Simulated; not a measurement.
# AlO (quartet): RPA-PBE over a scan of the distance Al1–O2, 6-31G

Aim: run AlO (quartet) with these functionals over a scan of the distance Al1–O2, and hold them against the top wave-function level at the same points.

The runs use an electronic-structure code, Gaussian basis; 6-31G, all electrons in the functionals, frozen cores in the correlation of double hybrids and RPA.

To be run: RPA-PBE, at 1.459 Å; 1.629 Å; 1.784 Å; 1.992 Å; 2.175 Å; 2.495 Å; 2.877 Å; 3.228 Å; 3.946 Å; 4.839 Å; 6.213 Å.

32 further runs of the same task are left out: 10 for a known fault of the program, 16 that didn't finish, 6 set aside as unsound or not needed.

## 1. The geometry

The geometry derives from a PBE0/def2-TZVP stationary point (not a proven minimum). One bond is set to the value named and the two fragments are kept rigid.

2 atoms, charge 0, spin multiplicity 4.

Atoms are counted from 1 here; the program's logs count them from 0.

Bond lengths: Al1–O2 1.784 Å.

No dispersion term is added.

The geometry shown and the zero of energy belong to the point 1.784 Å. The yardstick, FCI, and other wave-function levels (R restricted, U unrestricted, valence and pair active spaces) come from earlier runs.

## 2. RPA-PBE, 1.459 Å

Contents of in.yaml:

```yaml
crystal:
  periodic: [false, false, false]
  atoms:
    - {symbol: Al, position_ang: [0.000000, 0.000000, 0.000000]}
    - {symbol: O, position_ang: [0.000000, 0.000000, 1.459000]}
basis:
  gaussian: {orbitals: 6-31G}
magnetization: {spin_polarized: true, initial_magnetization: 3}
hamiltonian: {xc: {name: PBE}}
correlation: {method: rpa, electrons: outside_noble_gas}
```

The run is started by

```console
$ dft run in.yaml --threads 1 --pin off --events-out ev --progress --plain --max-ram 2393MiB
```

The log of the run:

```text
Functional definition: PBE
  name "PBE"
  cite "Perdew, Burke & Ernzerhof, Phys. Rev. Lett. 77, 3865 (1996) doi:10.1103/PhysRevLett.77.3865"
  parent pbe
  parameter kappa = 0.804
  parameter beta = 0.06672455060314922
  exchange = pbe_x(kappa = kappa, mu = beta*pi^2/3)
  correlation = pbe_c(beta = beta)
218 factors; integrals over basis functions are off by at most 1.1e-4 eV
mean field evaluation 1: about -8625.8955 eV, gradient 2.7e1 eV
mean field evaluation 2: about -8625.8842 eV, gradient 2.7e1 eV
mean field evaluation 4: about -8628.8450 eV, gradient 3.3e0 eV
mean field evaluation 8: about -8629.2759 eV, gradient 1.2e-1 eV
mean field evaluation 16: about -8629.2762 eV, gradient 1.4e-5 eV
mean field evaluation 32: about -8628.1909 eV, gradient 3.7e0 eV
mean field evaluation 64: about -8628.3053 eV, gradient 2.0e-6 eV
mean field evaluation 96: about -8628.3062 eV, gradient 1.2e-1 eV
mean field evaluation 128: about -8628.1909 eV, gradient 3.7e0 eV
mean field evaluation 160: about -8629.1602 eV, gradient 1.4e0 eV
mean field evaluation 192: about -8621.8726 eV, gradient 5.0e0 eV
mean field -8629.27617637 eV, -317.1200503480 hartree, gradient 9.8e-7 eV, S^2 3.750790; 14 other end points of the search recorded, 0 dependent functions left out
6 core orbitals not correlated: weight in the atoms' cores, before any rotation towards them, 0.999 or more for the frozen orbitals, at most 0.001 for the correlated occupied ones
reference -8612.82154119 eV, -316.5153536587 hartree; 6, 3 occupied and 10, 13 virtual orbitals, 218 factors
Total energy: -8617.69121233 eV, -316.6943107723 hartree
```

Wall time 3.6 s (1 thread of Arm Neoverse V2, shared host).

From the report: ⟨S²⟩ of the determinant 3.751 (pure quartet: 3.75).

## 3. RPA-PBE, 1.629 Å

in.yaml: that of step 2 with these lines changed.

```diff
@@ -4,3 +4,3 @@
     - {symbol: Al, position_ang: [0.000000, 0.000000, 0.000000]}
-    - {symbol: O, position_ang: [0.000000, 0.000000, 1.459000]}
+    - {symbol: O, position_ang: [0.000000, 0.000000, 1.629000]}
 basis:
```

Same command.

The log of the run:

```text
Functional definition: PBE
  name "PBE"
  cite "Perdew, Burke & Ernzerhof, Phys. Rev. Lett. 77, 3865 (1996) doi:10.1103/PhysRevLett.77.3865"
  parent pbe
  parameter kappa = 0.804
  parameter beta = 0.06672455060314922
  exchange = pbe_x(kappa = kappa, mu = beta*pi^2/3)
  correlation = pbe_c(beta = beta)
214 factors; integrals over basis functions are off by at most 1.4e-4 eV
mean field evaluation 1: about -8628.5327 eV, gradient 2.5e1 eV
mean field evaluation 2: about -8628.5222 eV, gradient 2.5e1 eV
mean field evaluation 4: about -8631.0579 eV, gradient 3.6e0 eV
mean field evaluation 8: about -8631.4779 eV, gradient 1.1e-1 eV
mean field evaluation 16: about -8631.4522 eV, gradient 1.1e-4 eV
mean field evaluation 32: about -8631.1300 eV, gradient 1.1e0 eV
mean field evaluation 64: about -8631.1719 eV, gradient 4.0e-1 eV
mean field evaluation 96: about -8631.2569 eV, gradient 6.7e-1 eV
mean field evaluation 128: about -8629.1285 eV, gradient 2.3e1 eV
mean field -8631.45224616 eV, -317.2000194378 hartree, gradient 5.7e-6 eV, S^2 3.750954; 12 other end points of the search recorded, 0 dependent functions left out
6 core orbitals not correlated: weight in the atoms' cores, before any rotation towards them, 1.000 or more for the frozen orbitals, at most 0.000 for the correlated occupied ones
reference -8614.84267983 eV, -316.5896291336 hartree; 6, 3 occupied and 10, 13 virtual orbitals, 214 factors
Total energy: -8619.90890125 eV, -316.7758093367 hartree
```

Run time: 2.5 s. Hardware: 1 thread of Arm Neoverse V2, shared host.

From the report: ⟨S²⟩ of the determinant 3.751 (pure quartet: 3.75).

## 4. RPA-PBE, 1.784 Å

in.yaml: that of step 3 with these lines changed.

```diff
@@ -4,3 +4,3 @@
     - {symbol: Al, position_ang: [0.000000, 0.000000, 0.000000]}
-    - {symbol: O, position_ang: [0.000000, 0.000000, 1.629000]}
+    - {symbol: O, position_ang: [0.000000, 0.000000, 1.784100]}
 basis:
```

Launched as before.

The log of the run:

```text
Functional definition: PBE
  name "PBE"
  cite "Perdew, Burke & Ernzerhof, Phys. Rev. Lett. 77, 3865 (1996) doi:10.1103/PhysRevLett.77.3865"
  parent pbe
  parameter kappa = 0.804
  parameter beta = 0.06672455060314922
  exchange = pbe_x(kappa = kappa, mu = beta*pi^2/3)
  correlation = pbe_c(beta = beta)
213 factors; integrals over basis functions are off by at most 1.6e-4 eV
mean field evaluation 1: about -8629.4115 eV, gradient 2.3e1 eV
mean field evaluation 2: about -8629.3999 eV, gradient 2.4e1 eV
mean field evaluation 4: about -8631.8271 eV, gradient 3.0e0 eV
mean field evaluation 8: about -8632.2044 eV, gradient 2.1e-1 eV
mean field evaluation 16: about -8632.1740 eV, gradient 4.6e-5 eV
mean field evaluation 32: about -8631.8780 eV, gradient 3.0e-6 eV
mean field evaluation 64: about -8631.8984 eV, gradient 1.1e0 eV
mean field evaluation 96: about -8632.1265 eV, gradient 5.9e-1 eV
mean field evaluation 128: about -8611.0860 eV, gradient 2.5e1 eV
mean field -8632.17404330 eV, -317.2265449935 hartree, gradient 4.1e-6 eV, S^2 3.751428; 13 other end points of the search recorded, 0 dependent functions left out
6 core orbitals not correlated: weight in the atoms' cores, before any rotation towards them, 1.000 or more for the frozen orbitals, at most 0.000 for the correlated occupied ones
reference -8615.40793144 eV, -316.6104017471 hartree; 6, 3 occupied and 10, 13 virtual orbitals, 213 factors
Total energy: -8620.67468535 eV, -316.8039513835 hartree
```

Wall time 2.8 s (1 thread of Arm Neoverse V2, shared host).

From the report: ⟨S²⟩ of the determinant 3.751 (pure quartet: 3.75).

## 5. RPA-PBE, 1.992 Å

in.yaml: that of step 4 with these lines changed.

```diff
@@ -4,3 +4,3 @@
     - {symbol: Al, position_ang: [0.000000, 0.000000, 0.000000]}
-    - {symbol: O, position_ang: [0.000000, 0.000000, 1.784100]}
+    - {symbol: O, position_ang: [0.000000, 0.000000, 1.992000]}
 basis:
```

The command is unchanged.

The log of the run:

```text
Functional definition: PBE
  name "PBE"
  cite "Perdew, Burke & Ernzerhof, Phys. Rev. Lett. 77, 3865 (1996) doi:10.1103/PhysRevLett.77.3865"
  parent pbe
  parameter kappa = 0.804
  parameter beta = 0.06672455060314922
  exchange = pbe_x(kappa = kappa, mu = beta*pi^2/3)
  correlation = pbe_c(beta = beta)
213 factors; integrals over basis functions are off by at most 1.8e-4 eV
mean field evaluation 1: about -8629.4723 eV, gradient 2.3e1 eV
mean field evaluation 2: about -8629.4613 eV, gradient 2.3e1 eV
mean field evaluation 4: about -8631.9401 eV, gradient 2.3e0 eV
mean field evaluation 8: about -8632.3060 eV, gradient 2.8e-1 eV
mean field evaluation 16: about -8632.2723 eV, gradient 2.0e-4 eV
mean field evaluation 32: about -8632.0649 eV, gradient 1.1e0 eV
mean field evaluation 64: about -8632.0386 eV, gradient 1.7e-1 eV
mean field evaluation 96: about -8632.0658 eV, gradient 1.5e0 eV
mean field evaluation 128: about -8584.7250 eV, gradient 4.6e1 eV
mean field evaluation 160: about -8596.7635 eV, gradient 3.4e1 eV
mean field -8632.27230998 eV, -317.2301562273 hartree, gradient 4.8e-6 eV, S^2 3.753310; 10 other end points of the search recorded, 0 dependent functions left out
6 core orbitals not correlated: weight in the atoms' cores, before any rotation towards them, 1.000 or more for the frozen orbitals, at most 0.000 for the correlated occupied ones
reference -8615.33907955 eV, -316.6078714869 hartree; 6, 3 occupied and 10, 13 virtual orbitals, 213 factors
Total energy: -8620.85153038 eV, -316.8104503183 hartree
```

It took 2.9 s on 1 thread of Arm Neoverse V2, shared host.

From the report: ⟨S²⟩ of the determinant 3.753 (pure quartet: 3.75).

From 1.784 Å: -17.1 kJ/mol.

## 6. RPA-PBE, 2.175 Å

in.yaml: that of step 5 with these lines changed.

```diff
@@ -4,3 +4,3 @@
     - {symbol: Al, position_ang: [0.000000, 0.000000, 0.000000]}
-    - {symbol: O, position_ang: [0.000000, 0.000000, 1.992000]}
+    - {symbol: O, position_ang: [0.000000, 0.000000, 2.175000]}
 basis:
```

The command is unchanged.

The log of the run:

```text
Functional definition: PBE
  name "PBE"
  cite "Perdew, Burke & Ernzerhof, Phys. Rev. Lett. 77, 3865 (1996) doi:10.1103/PhysRevLett.77.3865"
  parent pbe
  parameter kappa = 0.804
  parameter beta = 0.06672455060314922
  exchange = pbe_x(kappa = kappa, mu = beta*pi^2/3)
  correlation = pbe_c(beta = beta)
213 factors; integrals over basis functions are off by at most 2.0e-4 eV
mean field evaluation 1: about -8629.0583 eV, gradient 2.3e1 eV
mean field evaluation 2: about -8629.0478 eV, gradient 2.3e1 eV
mean field evaluation 4: about -8631.5058 eV, gradient 5.4e0 eV
mean field evaluation 8: about -8632.0676 eV, gradient 4.1e-1 eV
mean field evaluation 16: about -8632.0334 eV, gradient 8.9e-4 eV
mean field evaluation 32: about -8631.8568 eV, gradient 9.9e-5 eV
mean field evaluation 64: about -8631.8568 eV, gradient 1.6e-5 eV
mean field evaluation 96: about -8632.0064 eV, gradient 2.1e0 eV
mean field evaluation 128: about -8631.8923 eV, gradient 1.6e-2 eV
mean field evaluation 160: about -8631.8446 eV, gradient 4.2e-1 eV
mean field evaluation 192: about -8628.9577 eV, gradient 8.5e0 eV
mean field -8632.03335980 eV, -317.2213749702 hartree, gradient 3.8e-6 eV, S^2 3.756773; 16 other end points of the search recorded, 0 dependent functions left out
6 core orbitals not correlated: weight in the atoms' cores, before any rotation towards them, 1.000 or more for the frozen orbitals, at most 0.000 for the correlated occupied ones
reference -8615.07042815 eV, -316.5979987302 hartree; 6, 3 occupied and 10, 13 virtual orbitals, 213 factors
Total energy: -8620.70980097 eV, -316.8052418587 hartree
```

Run time: 4.2 s. Hardware: 1 thread of Arm Neoverse V2, shared host.

From the report: ⟨S²⟩ of the determinant 3.757 (pure quartet: 3.75).

From 1.784 Å: -3.4 kJ/mol.

## 7. RPA-PBE, 2.495 Å

in.yaml: that of step 6 with these lines changed.

```diff
@@ -4,3 +4,3 @@
     - {symbol: Al, position_ang: [0.000000, 0.000000, 0.000000]}
-    - {symbol: O, position_ang: [0.000000, 0.000000, 2.175000]}
+    - {symbol: O, position_ang: [0.000000, 0.000000, 2.495000]}
 basis:
```

Launched as before.

The log of the run:

```text
Functional definition: PBE
  name "PBE"
  cite "Perdew, Burke & Ernzerhof, Phys. Rev. Lett. 77, 3865 (1996) doi:10.1103/PhysRevLett.77.3865"
  parent pbe
  parameter kappa = 0.804
  parameter beta = 0.06672455060314922
  exchange = pbe_x(kappa = kappa, mu = beta*pi^2/3)
  correlation = pbe_c(beta = beta)
213 factors; integrals over basis functions are off by at most 2.2e-4 eV
mean field evaluation 1: about -8628.1030 eV, gradient 2.4e1 eV
mean field evaluation 2: about -8628.0918 eV, gradient 2.4e1 eV
mean field evaluation 4: about -8629.6752 eV, gradient 1.4e1 eV
mean field evaluation 8: about -8629.6680 eV, gradient 1.5e1 eV
mean field evaluation 16: about -8631.4336 eV, gradient 7.1e-2 eV
mean field evaluation 32: about -8631.5285 eV, gradient 4.4e-5 eV
mean field evaluation 64: about -8630.8709 eV, gradient 6.0e-2 eV
mean field evaluation 96: about -8630.8710 eV, gradient 1.0e-3 eV
mean field evaluation 128: about -8631.4490 eV, gradient 1.6e-1 eV
mean field evaluation 160: about -8631.4620 eV, gradient 5.3e-1 eV
mean field evaluation 192: about -8631.5119 eV, gradient 3.2e-1 eV
mean field evaluation 224: about -8631.4707 eV, gradient 3.4e-1 eV
mean field -8631.52854863 eV, -317.2028235020 hartree, gradient 6.7e-6 eV, S^2 3.762610; 12 other end points of the search recorded, 0 dependent functions left out
6 core orbitals not correlated: weight in the atoms' cores, before any rotation towards them, 1.000 or more for the frozen orbitals, at most 0.000 for the correlated occupied ones
reference -8614.89140211 eV, -316.5914196443 hartree; 6, 3 occupied and 10, 13 virtual orbitals, 213 factors
Total energy: -8620.43777481 eV, -316.7952450817 hartree
```

Wall time 5.5 s (1 thread of Arm Neoverse V2, shared host).

From the report: ⟨S²⟩ of the determinant 3.763 (pure quartet: 3.75).

From 1.784 Å: +22.9 kJ/mol.

[end of part 1 of 2]
